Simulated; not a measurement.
Problem. Rh (fcc (Cu type), Fm-3m) is relaxed with DFT-r²SCAN with PAW potentials. What lattice parameters of the conventional cell result?

Solution. a = 3.800 Å.

Measured, for comparison: a (Å) 3.794 [static lattice; 0 K; as given in Daniel Mejia-Rodriguez, S. B. Trickey, Physical review. B. (2018), arXiv:1807.09216] against 3.800. The calculation is for a static lattice.

The r²SCAN relaxation kept the symmetry of its start. No spin polarisation was allowed.

Potentials: the later of the program's two PAW sets.
